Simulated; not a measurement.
## Property card for Ru

Ru:
```
CELL_PARAMETERS angstrom
      2.69850     0.00000     0.00000
     -1.34925     2.33697     0.00000
      0.00000     0.00000     4.26464
ATOMIC_POSITIONS crystal
  Ru 0.33333 0.66667 0.75000
  Ru 0.66667 0.33333 0.25000
```

Space group P6_3/mmc (No. 194), hcp (Mg type); conventional cell a = b = 2.698 Å, c = 4.265 Å, α = β = 90.00°, γ = 120.00°.

Method: DFT-PBE+D3(BJ) with PAW potentials. Geometry: relaxed at this level of theory. Other levels are named where they apply.

**Cell and energy**

```
Property               Value
---------------  -----------
Volume per atom     13.45 Å³
Density          12.48 g/cm³
```

**Electronic structure**

```
Property                                                                     Value
------------------------------------  --------------------------------------------
Electronic character                                             metallic (no gap)
Density of states at the Fermi level  0.81 states/eV per atom (mean over ±0.08 eV)
```

**Mechanics**

```
Quantity                                                                                      Value
--------------------------------------------  -----------------------------------------------------
Bulk modulus (Birch–Murnaghan fit)                                                          333 GPa
Pressure derivative B′                                                                          4.8
Elastic constants (relaxed ions, GPa)         C11 = 610, C12 = 194, C13 = 177, C33 = 686, C44 = 200
Mechanical stability                                         stable (all eigenvalues of C positive)
Hill bulk and shear moduli                                                          333 and 211 GPa
Young's modulus                                                                             523 GPa
Poisson's ratio                                                                                0.24
Debye temperature from the elastic constants                                                  571 K
```

Measured values beside these (the calculation is for a static lattice, so differences also hold thermal and zero-point effects unless the basis says static lattice):

| quantity | measured | PBE+D3(BJ) | basis and source |
|---|---|---|---|
| V (Å³/atom) | 13.45 | 13.45 | static lattice; 0 K; as given in K. Lejaeghere, V. Van Speybroeck, G. Van Oost et al., Critical reviews in solid state and materials sciences (2013), arXiv:1204.2733 |
| B₀ (GPa) | 318 | 333 | static lattice; 0 K; zero-point energy and finite temperature contributions removed; as given in Vázquez-Parga, Fernández-Martínez, Viñes, J. Chem. Theory Comput. (2023), doi:10.1021/acs.jctc.3c00612 |
| C11 (GPa) | 563 | 610 | temperature not stated; as given in Michael J. Mehl, Dimitrios A. Papaconstantopoulos, Physical review. B, Condensed matter (1996), arXiv:mtrl-th/9602003 |
| C12 (GPa) | 188 | 194 | temperature not stated; as given in Michael J. Mehl, Dimitrios A. Papaconstantopoulos, Physical review. B, Condensed matter (1996), arXiv:mtrl-th/9602003 |
| C13 (GPa) | 168 | 177 | temperature not stated; as given in Michael J. Mehl, Dimitrios A. Papaconstantopoulos, Physical review. B, Condensed matter (1996), arXiv:mtrl-th/9602003 |
| C33 (GPa) | 624 | 686 | temperature not stated; as given in Michael J. Mehl, Dimitrios A. Papaconstantopoulos, Physical review. B, Condensed matter (1996), arXiv:mtrl-th/9602003 |
| C44 (GPa) | 181 | 200 | temperature not stated; as given in Michael J. Mehl, Dimitrios A. Papaconstantopoulos, Physical review. B, Condensed matter (1996), arXiv:mtrl-th/9602003 |

Symmetry was held in the PBE+D3(BJ) relaxation. The run is not spin-polarised. The pairwise dispersion correction was not fitted to metals. As this level gives no gap, shear constants depend on the k-mesh and smearing (Fermi–Dirac, 0.1 eV here). Axis ratios of metals converge slowly with the k-mesh, so a and c are less sure than the volume. Spin–orbit coupling is left out wherever it is not named.

Potentials: the later of the program's two PAW sets.
